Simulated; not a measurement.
**TaNO: computed property card**

TaNO:
```
TaNO
1.0
    4.95308     0.00000     0.00000
    0.00000     5.02311     0.00000
   -0.88358     0.00000     5.09637
Ta N O
4 4 4
Direct
  0.29415   0.45374   0.71555
  0.70585   0.54626   0.28445
  0.70585   0.95374   0.78445
  0.29415   0.04626   0.21555
  0.44129   0.74401   0.98049
  0.55871   0.25599   0.01951
  0.55871   0.24401   0.51951
  0.44129   0.75599   0.48049
  0.06257   0.32673   0.34637
  0.93743   0.67327   0.65363
  0.93743   0.82673   0.15363
  0.06257   0.17327   0.84637
```

Space group P2_1/c (No. 14); conventional cell a = 4.953 Å, b = 5.023 Å, c = 5.172 Å, α = γ = 90.00°, β = 99.84°.

Method: DFT-PBEsol with PAW potentials. The cell and atoms are relaxed at this level. Other levels are named where they apply.

Cell and energy:

Volume per atom: 10.57 Å³
Density: 11.05 g/cm³
Formation energy from the elements (no fitted shifts): -2.01 eV/atom

Electronic structure:

- Band gap = 1.87 eV (indirect)
- Valence-band maximum = on the Γ–Z line, 61 % of the way from Γ (k = 0.000, 0.307, 0.000 in fractions of the reciprocal vectors)
- Conduction-band minimum = at Y2 (k = 0.500, 0.000, 0.000 in fractions of the reciprocal vectors)
- Smallest direct gap on the standard path = 2.12 eV
- Electron effective mass = 0.57, 0.89, 1.1 mₑ (principal values)
- Electron effective mass with spin–orbit coupling = 0.58, 0.91, 1.1 mₑ (principal values)
- Hole effective mass with spin–orbit coupling = 0.61, 1.4, 9.9 mₑ (principal values)
- HSE06 gap on the PBEsol cell = 3.11 eV
- Gap with spin–orbit coupling = 1.86 eV

Mechanics:

- Bulk modulus (Birch–Murnaghan fit): 274 GPa
- Pressure derivative B′: 4.1

Measured values beside these (the calculation is for a static lattice, so differences also hold thermal and zero-point effects unless the basis says static lattice):

| quantity | measured | PBEsol | basis and source |
|---|---|---|---|
| gap (eV) | 2.50 | 1.87 (1.86 with spin–orbit coupling); HSE06 3.11 | optical gap; temperature not stated; as given in Shiyou Chen, Lin-Wang Wang, Applied Physics Letters (2011), arXiv:1110.5603 |

The first step of the workflow began from a Materials Project structure, measured or hypothetical; the Crystallography Open Database files this formula in space group No. 14, but the cells were not matched. Whether it is the stable phase at ambient conditions was not checked. Symmetry was held in the PBEsol relaxation; its stability against distortions is not shown here. No spin polarisation was allowed. The references are the lowest solids computed at this level, not always the standard phases (solids in place of the gases). Spin–orbit coupling is left out wherever it is not named.

Potentials: the later of the program's two PAW sets.
